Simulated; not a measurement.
**AlNH2 (singlet): correlated methods under varied settings at distance Al1–H3 = 1.559 Å**

What do other methods and options give for AlNH2 (singlet) at this geometry, and how long do they take?

Program: an electronic-structure code, Gaussian basis. Level of theory: the settings change from run to run. These are calculated values, not measurements.

25 further runs of the same task are left out: 2 for a mislabelled method, 14 that didn't finish, 9 set aside as unsound or not needed.

## (1) What is computed

The geometry derives from a PBE0/def2-TZVP stationary point (not a proven minimum). One bond is set to the value named and the two fragments are kept rigid.

4 atoms, charge 0, spin multiplicity 1.

Atoms are counted from 1 here; the program's logs count them from 0.

Bond lengths: Al1–N2 1.614 Å, Al1–H3 1.559 Å, N2–H4 0.997 Å. Angles: N2–Al1–H3 173.6°, Al1–N2–H4 169.2°.

## (2) BCCD(T)/def2-mTZVP

File in.yaml:

```yaml
crystal:
  periodic: [false, false, false]
  atoms:
    - {symbol: Al, position_ang: [0.000000, -0.021076, 0.664322]}
    - {symbol: N, position_ang: [0.000000, 0.038158, -0.948564]}
    - {symbol: H, position_ang: [0.000000, 0.096278, 2.218682]}
    - {symbol: H, position_ang: [0.000000, -0.113360, -1.934441]}
basis:
  gaussian: {orbitals: def2-mTZVP}
magnetization: {spin_polarized: false}
hamiltonian: {xc: {name: PBE0}}
correlation: {method: bccd_t, electrons: outside_noble_gas}
```

Run with:

```sh
$ dft run in.yaml --threads 1 --pin off --events-out ev --progress --plain --max-ram 2393MiB
```

The log of the run, shortened:

```text
Functional definition: PBE0
  name "PBE0"
  cite "Adamo & Barone, J. Chem. Phys. 110, 6158 (1999) doi:10.1063/1.478522"
  cite "Perdew, Burke & Ernzerhof, Phys. Rev. Lett. 77, 3865 (1996) doi:10.1103/PhysRevLett.77.3865"
  parent pbe
[...]
421 factors; integrals over basis functions are off by at most 1.1e-3 eV
[...]
mean field -8113.34941153 eV, -298.1600914480 hartree, gradient 1.9e-6 eV, S^2 0.000000; 0 other end points of the search recorded, 0 dependent functions left out
6 core orbitals not correlated: weight in the atoms' cores, before any rotation towards them, 1.000 or more for the frozen orbitals, at most 0.000 for the correlated occupied ones
reference -8094.57581513 eV, -297.4701745054 hartree; 5, 5 occupied and 36, 36 virtual orbitals, 421 factors
second order -6.88122327 eV of doubles, -0.20169458 eV of singles
cycle   1  -6.54237728 eV  change    5.3e-1 eV  update   1.3e-1
[...]
cycle  11  -6.94168469 eV  change    4.9e-6 eV  update   8.2e-6
perturbative correction -0.33766343 eV, -0.0124089023 hartree
Total energy: -8101.85516325 eV, -297.7376856146 hartree
```

Run time: 1.5 s. Hardware: 1 thread of Arm Neoverse V1, shared host.

From the report: correlation -7.2793 eV; largest double amplitude 0.06.

## (3) BCCD on RHF/cc-pVDZ

in.yaml, as its differences from that of step 2:

```diff
@@ -8,5 +8,5 @@
 basis:
-  gaussian: {orbitals: def2-mTZVP}
+  gaussian: {orbitals: cc-pVDZ}
 magnetization: {spin_polarized: false}
-hamiltonian: {xc: {name: PBE0}}
-correlation: {method: bccd_t, electrons: outside_noble_gas}
+correlation: {method: bccd, electrons: outside_noble_gas, diis_vectors: 2}
+accuracy: high
```

The command is unchanged.

The log of the run, shortened:

```text
Functional definition: HF
  name "HF"
  cite "Fock, Z. Phys. 61, 126 (1930) doi:10.1007/BF01340294"
  parent pbe
[...]
840 factors; integrals over basis functions are off by at most 3.8e-9 eV
[...]
mean field -8094.30165316 eV, -297.4600992387 hartree, gradient 1.6e-8 eV, S^2 0.000000; 0 other end points of the search recorded, 0 dependent functions left out
6 core orbitals not correlated: weight in the atoms' cores, before any rotation towards them, 1.000 or more for the frozen orbitals, at most 0.000 for the correlated occupied ones
reference -8094.30165316 eV, -297.4600992387 hartree; 5, 5 occupied and 31, 31 virtual orbitals, 840 factors
second order -6.63964602 eV of doubles, -0.00000000 eV of singles
cycle   1  -6.58755543 eV  change    5.2e-2 eV  update   1.2e-1
[...]
cycle  31  -6.94785649 eV  change  -5.7e-10 eV  update  7.0e-10
Total energy: -8101.24950965 eV, -297.7154282553 hartree
```

Wall time 1.1 s (1 thread of Arm Neoverse V1, shared host).

From the report: correlation -6.9479 eV; largest double amplitude 0.07.

## (4) CASSCF(4,5)/6-31G*

in.yaml, as its differences from that of step 3:

```diff
@@ -8,5 +8,3 @@
 basis:
-  gaussian: {orbitals: cc-pVDZ}
-magnetization: {spin_polarized: false}
-correlation: {method: bccd, electrons: outside_noble_gas, diis_vectors: 2}
-accuracy: high
+  gaussian: {orbitals: "6-31G*"}
+correlation: {active_space: {window: {electrons: 4, orbitals: 5}}}
```

Same command.

The log of the run:

```text
Functional definition: HF
  name "HF"
  cite "Fock, Z. Phys. 61, 126 (1930) doi:10.1007/BF01340294"
  parent pbe
  exchange = exact_x
  correlation = 0
365 factors; integrals over basis functions are off by at most 8.1e-4 eV
mean field evaluation 1: about -8088.0938 eV, gradient 4.7e1 eV
mean field evaluation 2: about -8088.1012 eV, gradient 4.7e1 eV
mean field evaluation 4: about -8093.7293 eV, gradient 3.9e0 eV
mean field evaluation 8: about -8093.7936 eV, gradient 1.1e-4 eV
mean field -8093.79359781 eV, -297.4414285493 hartree, gradient 1.1e-6 eV, S^2 0.000000; 0 other end points of the search recorded, 0 dependent functions left out
reference -8093.79359781 eV, -297.4414285493 hartree; 11, 11 occupied and 27, 27 virtual orbitals, 365 factors
state -8095.50656296 eV, -297.5043788572 hartree
Total energy: -8095.50656296 eV, -297.5043788572 hartree
```

Run time: 2.4 s. Hardware: 1 thread of Arm Neoverse V1, shared host.

From the report: 100 determinants; active occupations 1.95, 1.95, 0.05, 0.05, 0.00.

## (5) CCSD(T) on RHF/cc-pVDZ

in.yaml, as its differences from that of step 4:

```diff
@@ -8,3 +8,5 @@
 basis:
-  gaussian: {orbitals: "6-31G*"}
-correlation: {active_space: {window: {electrons: 4, orbitals: 5}}}
+  gaussian: {orbitals: cc-pVDZ}
+magnetization: {spin_polarized: false}
+correlation: {method: ccsd_t, electrons: all, diis_vectors: 2}
+output: {forces: true}
```

The command is unchanged.

The log of the run, shortened:

```text
Functional definition: HF
  name "HF"
  cite "Fock, Z. Phys. 61, 126 (1930) doi:10.1007/BF01340294"
  parent pbe
[...]
404 factors; integrals over basis functions are off by at most 1.3e-3 eV
[...]
mean field -8094.30153380 eV, -297.4600948524 hartree, gradient 1.3e-6 eV, S^2 0.000000; 0 other end points of the search recorded, 0 dependent functions left out
reference -8094.30153380 eV, -297.4600948524 hartree; 11, 11 occupied and 31, 31 virtual orbitals, 404 factors
second order -6.84706521 eV of doubles, -0.00000000 eV of singles
cycle   1  -6.78900668 eV  change    5.8e-2 eV  update   1.2e-1
[...]
cycle  14  -7.18373828 eV  change   -9.8e-7 eV  update   3.6e-6
perturbative correction -0.29696089 eV, -0.0109131116 hartree
[...]
Total energy: -8101.78223297 eV, -297.7350054764 hartree
Atom 0 at     0.000000    -0.021076     0.664322 Å, force     0.000000    -0.100521     1.485533 eV/Å
Atom 1 at     0.000000     0.038158    -0.948564 Å, force    -0.000000     0.133968    -1.018347 eV/Å
Atom 2 at     0.000000     0.096278     2.218682 Å, force    -0.000000     0.030355     0.067367 eV/Å
Atom 3 at     0.000000    -0.113360    -1.934441 Å, force     0.000000    -0.063801    -0.534553 eV/Å
Dipole moment:    -0.000000    -0.060541     0.312121 e Å
```

Run time: 2.5 s. Hardware: 1 thread of Arm Neoverse V1, shared host.

From the report: correlation -7.4807 eV; T1 0.020; largest double amplitude 0.07.

## (6) CCSD(T) on UHF/cc-pVDZ

in.yaml, as its differences from that of step 5:

```diff
@@ -9,4 +9,4 @@
   gaussian: {orbitals: cc-pVDZ}
-magnetization: {spin_polarized: false}
-correlation: {method: ccsd_t, electrons: all, diis_vectors: 2}
-output: {forces: true}
+magnetization: {spin_polarized: true, initial_magnetization: 0}
+correlation: {method: ccsd_t, electrons: outside_noble_gas}
+scf: {lower_state_search: full}
```

Launched as before.

The log of the run, shortened:

```text
Functional definition: HF
  name "HF"
  cite "Fock, Z. Phys. 61, 126 (1930) doi:10.1007/BF01340294"
  parent pbe
[...]
404 factors; integrals over basis functions are off by at most 1.3e-3 eV
[...]
mean field -8094.30153380 eV, -297.4600948524 hartree, gradient 1.2e-6 eV, S^2 0.000000; 9 other end points of the search recorded, 0 dependent functions left out
determinant -8094.30153380 eV, -297.4600948524 hartree, with singles and doubles -8101.29144020 eV, -297.7169691748 hartree
determinant -8092.04720880 eV, -297.3772499370 hartree, with singles and doubles -8097.74524805 eV, -297.5866490171 hartree
determinant -8091.52205517 eV, -297.3579508970 hartree, with singles and doubles -8097.18964725 eV, -297.5662310641 hartree
determinant -8091.38613185 eV, -297.3529558069 hartree, with singles and doubles -8097.10328539 eV, -297.5630573242 hartree
6 core orbitals not correlated: weight in the atoms' cores, before any rotation towards them, 1.000 or more for the frozen orbitals, at most 0.000 for the correlated occupied ones
reference -8094.30153380 eV, -297.4600948524 hartree; 5, 5 occupied and 31, 31 virtual orbitals, 404 factors
second order -6.63962717 eV of doubles, -0.00000000 eV of singles
cycle   1  -6.98962106 eV  change    2.9e-4 eV  update   6.4e-4
[...]
cycle   8  -6.98958349 eV  change    8.7e-6 eV  update   2.2e-6
perturbative correction -0.29078514 eV, -0.0106861568 hartree
Total energy: -8101.58190242 eV, -297.7276434645 hartree
```

Run time: 3.2 s. Hardware: 1 thread of Arm Neoverse V1, shared host.

From the report: ⟨S²⟩ of the determinant 0.000 (pure singlet: 0.00); correlation -7.2804 eV; T1 0.030; largest double amplitude 0.07.

## (7) CASSCF(4,5)/6-31G*

in.yaml, as its differences from that of step 6:

```diff
@@ -8,5 +8,4 @@
 basis:
-  gaussian: {orbitals: cc-pVDZ}
-magnetization: {spin_polarized: true, initial_magnetization: 0}
-correlation: {method: ccsd_t, electrons: outside_noble_gas}
-scf: {lower_state_search: full}
+  gaussian: {orbitals: "6-31G*"}
+correlation: {active_space: {window: {electrons: 4, orbitals: 5}}}
+output: {forces: true}
```

Same command.

The log of the run, shortened:

```text
Functional definition: HF
  name "HF"
  cite "Fock, Z. Phys. 61, 126 (1930) doi:10.1007/BF01340294"
  parent pbe
[...]
365 factors; integrals over basis functions are off by at most 8.1e-4 eV
[...]
mean field -8093.79359781 eV, -297.4414285493 hartree, gradient 1.1e-6 eV, S^2 0.000000; 0 other end points of the search recorded, 0 dependent functions left out
reference -8093.79359781 eV, -297.4414285493 hartree; 11, 11 occupied and 27, 27 virtual orbitals, 365 factors
state -8095.50656296 eV, -297.5043788572 hartree
[...]
Total energy: -8095.50656296 eV, -297.5043788572 hartree
Atom 0 at     0.000000    -0.021076     0.664322 Å, force    -0.000000    -0.261744     0.512011 eV/Å
Atom 1 at     0.000000     0.038158    -0.948564 Å, force     0.000000     0.082963    -0.945710 eV/Å
Atom 2 at     0.000000     0.096278     2.218682 Å, force     0.000000     0.118666    -0.045524 eV/Å
Atom 3 at     0.000000    -0.113360    -1.934441 Å, force    -0.000000     0.060115     0.479224 eV/Å
Dipole moment:     0.000000    -0.028815     0.333774 e Å
```

Wall time 2.5 s (1 thread of Arm Neoverse V1, shared host).

From the report: 100 determinants; active occupations 1.95, 1.95, 0.05, 0.05, 0.00.

## (8) CASSCF(2,5)/cc-pVDZ

in.yaml, as its differences from that of step 7:

```diff
@@ -8,4 +8,4 @@
 basis:
-  gaussian: {orbitals: "6-31G*"}
-correlation: {active_space: {window: {electrons: 4, orbitals: 5}}}
-output: {forces: true}
+  gaussian: {orbitals: cc-pVDZ}
+correlation: {active_space: {window: {electrons: 2, orbitals: 5}}}
+accuracy: high
```

The command is unchanged.

The log of the run:

```text
Functional definition: HF
  name "HF"
  cite "Fock, Z. Phys. 61, 126 (1930) doi:10.1007/BF01340294"
  parent pbe
  exchange = exact_x
  correlation = 0
840 factors; integrals over basis functions are off by at most 3.8e-9 eV
mean field evaluation 1: about -8088.5064 eV, gradient 4.7e1 eV
mean field evaluation 2: about -8088.5106 eV, gradient 4.7e1 eV
mean field evaluation 4: about -8094.2347 eV, gradient 3.8e0 eV
mean field evaluation 8: about -8094.3017 eV, gradient 1.2e-4 eV
mean field -8094.30165316 eV, -297.4600992387 hartree, gradient 1.6e-8 eV, S^2 0.000000; 0 other end points of the search recorded, 0 dependent functions left out
reference -8094.30165316 eV, -297.4600992387 hartree; 11, 11 occupied and 31, 31 virtual orbitals, 840 factors
state -8095.03183488 eV, -297.4869329222 hartree
Total energy: -8095.03183488 eV, -297.4869329222 hartree
```

Run time: 2.8 s. Hardware: 1 thread of Arm Neoverse V1, shared host.

From the report: 25 determinants; active occupations 1.94, 0.05, 0.00, 0.00, 0.00.

## (9) CCSDT(Q)/B on UHF/6-31G

in.yaml, as its differences from that of step 8:

```diff
@@ -8,4 +8,5 @@
 basis:
-  gaussian: {orbitals: cc-pVDZ}
-correlation: {active_space: {window: {electrons: 2, orbitals: 5}}}
-accuracy: high
+  gaussian: {orbitals: 6-31G}
+magnetization: {spin_polarized: true, initial_magnetization: 0}
+correlation: {method: ccsdt_q_b, electrons: outside_noble_gas}
+scf: {omitted_lower_state_checks: [cluster_reference]}
```

Same command.

The log of the run, shortened:

```text
Functional definition: HF
  name "HF"
  cite "Fock, Z. Phys. 61, 126 (1930) doi:10.1007/BF01340294"
  parent pbe
[...]
551 factors; integrals over basis functions are off by at most 1.1e-7 eV
[...]
mean field -8092.85411444 eV, -297.4069031721 hartree, gradient 2.5e-6 eV, S^2 0.000000; 7 other end points of the search recorded, 0 dependent functions left out
6 core orbitals not correlated: weight in the atoms' cores, before any rotation towards them, 1.000 or more for the frozen orbitals, at most 0.000 for the correlated occupied ones
reference -8092.85411444 eV, -297.4069031721 hartree; 5, 5 occupied and 15, 15 virtual orbitals, 551 factors
second order -4.60401232 eV of doubles, -0.00000000 eV of singles
cycle   1  -4.39735527 eV  change    2.1e-1 eV  update   1.5e-1
[...]
cycle  16  -5.06710291 eV  change   -2.4e-7 eV  update   4.8e-7
perturbative correction -0.01395442 eV, -0.0005128156 hartree
Total energy: -8097.93517178 eV, -297.5936285852 hartree
Checks for a lower state left out: cluster_reference
```

Run time: 4.1 s. Hardware: 1 thread of Arm Neoverse V1, shared host.

From the report: ⟨S²⟩ of the determinant 0.000 (pure singlet: 0.00); correlation -5.0811 eV; T1 0.032; largest double amplitude 0.10.

## (10) CCSDT on UHF/cc-pVDZ

in.yaml, as its differences from that of step 9:

```diff
@@ -8,5 +8,6 @@
 basis:
-  gaussian: {orbitals: 6-31G}
+  gaussian: {orbitals: cc-pVDZ}
 magnetization: {spin_polarized: true, initial_magnetization: 0}
-correlation: {method: ccsdt_q_b, electrons: outside_noble_gas}
-scf: {omitted_lower_state_checks: [cluster_reference]}
+hamiltonian: {pseudopotentials: {relativity: scalar}}
+correlation: {method: ccsdt, electrons: valence}
+scf: {lower_state_search: light}
```

Same command.

The log of the run, shortened:

```text
Functional definition: HF
  name "HF"
  cite "Fock, Z. Phys. 61, 126 (1930) doi:10.1007/BF01340294"
  parent pbe
[...]
757 factors; integrals over basis functions are off by at most 1.5e-7 eV
[...]
mean field -8105.78355158 eV, -297.8820512233 hartree, gradient 1.2e-6 eV, S^2 0.000000; 9 other end points of the search recorded, 0 dependent functions left out
determinant -8105.78355158 eV, -297.8820512233 hartree, with singles and doubles -8112.77682721 eV, -298.1390493624 hartree
determinant -8103.53672508 eV, -297.7994818720 hartree, with singles and doubles -8109.23852660 eV, -298.0090192132 hartree
determinant -8103.00673423 eV, -297.7800050678 hartree, with singles and doubles -8108.67615978 eV, -297.9883526138 hartree
determinant -8102.87352415 eV, -297.7751096875 hartree, with singles and doubles -8108.59245361 eV, -297.9852764687 hartree
6 core orbitals not correlated: weight in the atoms' cores, before any rotation towards them, 1.000 or more for the frozen orbitals, at most 0.000 for the correlated occupied ones
reference -8105.78355158 eV, -297.8820512233 hartree; 5, 5 occupied and 31, 31 virtual orbitals, 757 factors
second order -6.64355334 eV of doubles, -0.00000000 eV of singles
cycle   1  -6.59864072 eV  change    4.5e-2 eV  update   1.4e-1
[...]
cycle  18  -7.30531501 eV  change    6.7e-7 eV  update   2.4e-7
Total energy: -8113.08886659 eV, -298.1505165982 hartree
Relativity: scalar
```

Wall time 10 s (1 thread of Arm Neoverse V1, shared host).

From the report: ⟨S²⟩ of the determinant 0.000 (pure singlet: 0.00); correlation -7.3053 eV; T1 0.031; largest double amplitude 0.09.

## (11) The runs in one table

| level | correlated | functions | energy (eV) | time |
| --- | --- | --- | --- | --- |
| BCCD(T)/def2-mTZVP (on PBE0 orbitals) | outside noble gas | 47 | -8101.8552 | 1.5 s |
| BCCD on RHF/cc-pVDZ | outside noble gas | 42 | -8101.2495 | 1.1 s |
| CASSCF(4,5)/6-31G* |  | 38 | -8095.5066 | 2.4 s |
| CCSD(T) on RHF/cc-pVDZ | all | 42 | -8101.7822 | 2.5 s |
| CCSD(T) on UHF/cc-pVDZ | outside noble gas | 42 | -8101.5819 | 3.2 s |
| CASSCF(4,5)/6-31G* |  | 38 | -8095.5066 | 2.5 s |
| CASSCF(2,5)/cc-pVDZ |  | 42 | -8095.0318 | 2.8 s |
| CCSDT(Q)/B on UHF/6-31G | outside noble gas | 26 | -8097.9352 | 4.1 s |
| CCSDT on UHF/cc-pVDZ (relativity set) | valence | 42 | -8113.0889 | 10 s |

## (12) Outcome

```
quantity                                        value
    runs                                            9
quickest                   BCCD on RHF/cc-pVDZ, 1.1 s
 slowest  CCSDT on UHF/cc-pVDZ (relativity set), 10 s
```

Total energies in different bases, with other cores or another treatment of relativity can't be set against each other. CCSDT on UHF/cc-pVDZ (relativity set) took 9 times as long as BCCD on RHF/cc-pVDZ; the jobs differ in more than the method.
